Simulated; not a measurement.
CuCl (zinc blende): measured values beside static-lattice DFT from the program (plane waves, PAW), each functional on its own relaxed cell.

Basis and source of the measured values:
- a, V: 0 K or low temperature; extrapolated to low temperature; as given in arXiv:1206.3780
- B₀: temperature not stated; as given in Abhijith M. Gopakumar, M. K. Gupta, R. Mittal et al., Physical Chemistry Chemical Physics (2017), arXiv:1612.07068
- gap: 0 K or low temperature; 2 K; as given in arXiv:1206.3780
- ε∞: room temperature; as given in Albert Feldman, Deane Horowitz, Journal of the Optical Society of America (1969), doi:10.1364/josa.59.001406
- ΔH_f: room temperature; 298 K; as given in CRC Handbook of Chemistry and Physics, Standard Thermodynamic Properties of Chemical Substances

| quantity | measured | PBEsol | r²SCAN |
|---|---|---|---|
| a (Å) | 5.409 | ? | 5.357 |
| V (Å³/atom) | 19.79 | ? | 19.22 |
| B₀ (GPa) | 38.1 | ? | 56.8 |
| gap (eV) | 3.39 | ? | 0.97 |
| ε∞ | 3.61 | ? | 4.50 |
| ΔH_f (eV/atom) | -0.71 | ? | -0.50 |

Task: Complete the blanks.

Result: 
- a (Å), PBEsol: 5.290
- V (Å³/atom), PBEsol: 18.50
- B₀ (GPa), PBEsol: 62.7
- gap (eV), PBEsol: 0.55
- ε∞, PBEsol: 5.59
- ΔH_f (eV/atom), PBEsol: -0.37

Where the basis is not the static lattice, differences also hold thermal and zero-point effects, which the calculations leave out.

All cells were relaxed under the symmetry of their starts (and spin orders); stability against distortions was not tested throughout. Rows with no word on spin ran without spin polarisation.

Potentials: the later of the program's two PAW sets.

The program is a plane-wave DFT code.

Formation energies count from the lowest solids of the elements computed at the same level, not from gases.
